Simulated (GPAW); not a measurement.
# OH (SMILES [OH]) at U-vdW-DF/real-space grid (scalar-relativistic datasets)

Wanted: the atomisation energy of OH. Input form: an ASE script.

Program for the calculation: GPAW 26.7.0.

3 further runs of the same task are left out: 2 that didn't finish, 1 set aside as unsound or not needed.

**What is known from experiment.**

The best established values for the free radical concern the A ²Σ⁺–X ²Π transition. Comb-referenced laser-induced fluorescence on a cold molecular beam puts the v = 0 origin of A at 971954529.2 MHz for ¹⁶OH and at 973940524.8 MHz for ¹⁶OD, the latter with errors of 0.021 and 0.062 MHz [1]. These are origins of an effective Hamiltonian written in N². The stretch is softer in A than in X, so zero-point energy lowers the origin by roughly 280 cm⁻¹ in OH and 200 cm⁻¹ in OD relative to the difference between the potential minima.

For OD, a fit to earlier term values gives 32528.873 cm⁻¹, counted from the lowest X level [2]. This is about 42 cm⁻¹ above the beam value because the zero of energy differs.

The rotational constants of A (v = 0) are 508601.5809 ± 0.0053 MHz for OH and 271124.841 ± 0.013 MHz for OD [1]. For X (v = 0), a global fit from earlier work gives 555661.4693 and 296158.6891 MHz [1], while another set based on earlier data has 18.5504 and 9.8831 cm⁻¹ [2]. The two OH values differ by about 0.016 cm⁻¹, probably through the form of the Hamiltonian. The spin-orbit constant of X in OH, also from earlier data, is −139.0746 cm⁻¹ [2].

Hyperfine constants of A (v = 0) come from fits that join the beam lines to earlier splittings. For the proton, b_F is 772.077 ± 0.026 MHz and c is 161.732 ± 0.068 MHz; for the deuteron they are 118.468 ± 0.020 and 24.863 ± 0.056 MHz, with eQq₀ = 0.277 ± 0.026 MHz [1]. The ratios of H to D, near 6.5, are those expected from the nuclear moments.

The D ²Σ⁻ state was measured by vacuum-ultraviolet Fourier-transform absorption in discharges through water vapour and helium. Counted from the lowest X level, its v = 0 and v = 1 origins are 81798.3457 ± 0.0084 and 84361.745 ± 0.033 cm⁻¹ in OH, and 81904.8700 ± 0.0092 and 83813.5024 ± 0.0059 cm⁻¹ in OD [2]. The vibrational intervals are thus 2563.40 and 1908.63 cm⁻¹. In OD, B is 8.22893 ± 0.00045 cm⁻¹ for v = 0 and 8.0568 ± 0.0059 cm⁻¹ for v = 1 [2].

Matrix values are less direct. The OH stretch lies at 3548.5 cm⁻¹ in irradiated, carbon-doped solid argon at 10 K [4]. A harmonic frequency for the free radical should be roughly 190 cm⁻¹ higher, mostly through anharmonicity, with some 20 cm⁻¹ due to the matrix. In solid neon at 7 K, OH from photolysed trace water shows sharp lines at 308 and 283 nm [3], which match the 0–0 and 1–0 bands of A–X.

The most doubtful value for structural comparison is B = 15.201 ± 0.014 cm⁻¹ for D (v = 0) in OH, a locally perturbed level fitted with higher-order terms [2]. It is about two per cent below what mass scaling from OD gives.

Sources

[1] "Precision spectra of $A\, ^2\Sigma^+,v'=0 \leftarrow X\, ^2\Pi_{3/2},v''=0,J''=3/2$ transitions in $^{16}$OH and $^{16}$OD" (2018, arXiv:1805.10194)
[2] "High-resolution one-photon absorption spectroscopy of the $D\,{}^2\Sigma^- \leftarrow X\,{}^2\Pi$ system of radical OH and OD" (2017, arXiv:1709.02509)
[3] "Can neutral and ionized PAHs be carriers of the UV extinction bump and the diffuse interstellar bands?" (2011, arXiv:1108.2972)
[4] "Laboratory experiments on the low temperature formation of carbonaceous grains in the ISM" (2017, arXiv:1710.08445)

This is context; the session makes no direct comparison.

### Step 1. The structure to begin with

OH has 2 atoms, charge 0, and is taken as a doublet. SMILES: `[OH]`. The shape is that of a GFN2-xTB optimisation.

Bond lengths: O1–H2 0.963 Å.

### Step 2. The atomisation energy at U-vdW-DF/real-space grid (scalar-relativistic datasets)

Input file run.xyz:

```xyz
2

O      0.411770    -0.131830     0.212430
H     -0.411770     0.131830    -0.212430
```

Input file atomise.py:

```python
from ase import Atoms
from ase.io import read
from gpaw import GPAW
from gpaw.utilities.adjust_cell import adjust_cell

# Set up the molecule
system = read('run.xyz')
adjust_cell(system, 4.0, h=0.18)
system.set_initial_magnetic_moments([1.0, 0.0])

# Ground state
calculator = GPAW(mode='fd',
                  h=0.18,
                  xc={'name': 'vdW-DF', 'backend': 'libvdwxc'},
                  occupations={'name': 'fermi-dirac', 'width': 0.0, 'fixmagmom': True},
                  maxiter=150,
                  symmetry='off',
                  txt='-')
system.calc = calculator

e = system.get_potential_energy()
e_mol = {'vdW-DF': e}

# Spin-polarised atoms
e_atom = {}
for symbol in sorted(set(system.symbols)):
    atom = Atoms(symbol, cell=system.cell, pbc=system.pbc)
    atom.center()
    atom.calc = GPAW(mode='fd',
                     h=0.18,
                     maxiter=150,
                     xc={'name': 'vdW-DF', 'backend': 'libvdwxc'},
                     hund=True,
                     symmetry='off',
                     txt=f'{symbol}_atom.txt')
    e = atom.get_potential_energy()
    e_atom[symbol] = {'vdW-DF': e}

atomisation = {xc: sum(e_atom[x][xc] for x in system.symbols) - e_mol[xc] for xc in e_mol}
for xc, de in atomisation.items():
    print(f'{xc:32} {de:9.3f} eV')
```

Command:

```bash
python3 -u atomise.py | tee atomise.out
```

Standard output:

```text
[...]
Number of symmetries: 1
[...]
  Number of IBZ points: 1
[...]
Spin-components: 2 (collinear spins)
Bands:           5
[...]
  Valence electrons: 7.0
[...]
  Grid points: [52 48 48]
  Charge: 0.0  # |e|
[...]
    cutoffs:
[...]
occupation numbers:
  Fixed magnetic moment: 1.000
[...]
xc functional:
  name: vdW-DF with libvdwxc
[...]
|iter     |     time |      energy | eigst |  dens |  magmom |
[...]
|iter:   1| 00:00:02 |  -15.077957 | +1.05 |       |  +1.0004|
[...]
|iter:  29| 00:00:51 |  -14.840555c| -7.81c| -6.08c|  +1.0000|
Converged in 29 steps
[...]
Energy contributions relative to reference atoms: (reference = -2055.106271)
Energy contributions:
  Kinetic:          13.719216
  Coulomb:         -14.298615
  Zero:              0.470803
  External:          0.000000
  Xc:              -14.731959
  Entropy:           0.000000
  Spinorbit:         0.000000
  ----------------------------
  Free energy:     -14.840555
  Extrapolated:    -14.840555
dipole moment: (-0.283635, 0.090882, -0.146439)  # |e|*Ang
Total magnetic moment: (0.000000, 0.000000, 1.000000)
Local magnetic moments
|        x |        y |         z |
|----------|----------|-----------|
| 0.000000 | 0.000000 |  0.558624 |  # O    0
| 0.000000 | 0.000000 | -0.006243 |  # H    1
Fermi levels: -3.821, -7.130
Eigenvalues  # (at kpt = [0.000, 0.000, 0.000])
| band index |      eig [eV] | occ [0-1] |      eig [eV] | occ [0-1] |
|------------|---------------|-----------|---------------|-----------|
|          0 |       -25.717 |     1.000 |       -24.102 |     1.000 |
|          1 |       -11.981 |     1.000 |       -11.359 |     1.000 |
|          2 |       -10.165 |     1.000 |        -7.674 |     1.000 |
|          3 |        -8.282 |     1.000 |        -6.585 |     0.000 |
|          4 |        -1.056 |     0.000 |        -0.940 |     0.000 |
Gap: 5.529 eV
Transition (v -> c):
  (s=1, k=0, n=3, [0.00, 0.00, 0.00]) -> (s=0, k=0, n=4, [0.00, 0.00, 0.00])
No difference between direct/indirect transitions
vacuum-level: 0.000  # V
vdW-DF                               4.643 eV
```

Wall time 87 s (1 thread of Arm Neoverse V2, shared host); peak memory 1.3 GiB.

### Step 3. What came out

At U-vdW-DF/real-space grid (scalar-relativistic datasets):

| quantity | value |
| --- | --- |
| energy as printed (from the program's reference atoms) | -14.8406 eV |
| dipole moment | 1.59 D |
| HOMO energy (highest over α and β) | -7.67 eV |
| LUMO energy (lowest over α and β) | -6.58 eV |
| atomisation energy (program's own) | 4.64 eV |
